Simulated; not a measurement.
# CoCl2, first-principles data

CoCl2:
```
CELL_PARAMETERS angstrom
      1.77571     1.02520     6.71085
     -1.77571     1.02520     6.71085
      0.00000    -2.05041     6.71085
ATOMIC_POSITIONS crystal
  Co 0.00000 0.00000 0.00000
  Cl 0.26756 0.26756 0.26756
  Cl 0.73244 0.73244 0.73244
```
The run is spin-polarised; directions of the spins, atom by atom: ↑ 0 0.

Space group R-3m (No. 166); conventional cell a = b = 3.551 Å, c = 20.133 Å, α = β = 90.00°, γ = 120.00°.

Method: PBE (plane waves, PAW). Structure relaxed to zero pressure with the same functional. Other levels are named where they apply.

### Cell and energy

- Volume per atom: 24.43 Å³
- Density: 2.94 g/cm³
- Formation energy from the elements (no fitted shifts): -0.58 eV/atom

### Electronic structure

Band gap: 0.39 eV (smallest direct gap 0.41 eV)
Valence-band maximum: on the S2–F line, 74 % of the way from S2 (k = 0.000, 0.458, -0.458 in fractions of the reciprocal vectors)
Conduction-band minimum: off the standard path, at k = (-0.083, 0.250, -0.417) in fractions of the reciprocal vectors

### Magnetism

Magnetic order: ferromagnetic
Net moment: 1.00 μB per atom

Measured values beside these (the calculation is for a static lattice, so differences also hold thermal and zero-point effects unless the basis says static lattice):

| quantity | measured | PBE | basis and source |
|---|---|---|---|
| ΔH_f (eV/atom) | -1.08 | -0.58 | room temperature; 298 K; as given in Amanda Wang, Ryan Kingsbury, Matthew McDermott et al., Scientific Reports (2021), doi:10.1038/s41598-021-94550-5 |

The workflow started from an entry of the Crystallography Open Database (COD). Its standing as an ambient phase is unchecked. The PBE relaxation kept the symmetry of its start; its stability against distortions is not shown here. Magnetic state: ferromagnetic, chosen from 4 collinear starts compared on coarse meshes (ties went to the first, and starts can fall back to one state), not a proven ground state. The volume lies over 15 % above that of the usual cell of this phase: another minimum, or an error of the functional. No Hubbard U is applied. A crystal of weakly bound layers computed without a dispersion correction: the cell and the soft elastic constants depend strongly on that. The references are the lowest solids computed at this level, not always the standard phases (solids in place of the gases).

Potentials: the later of the program's two PAW sets.
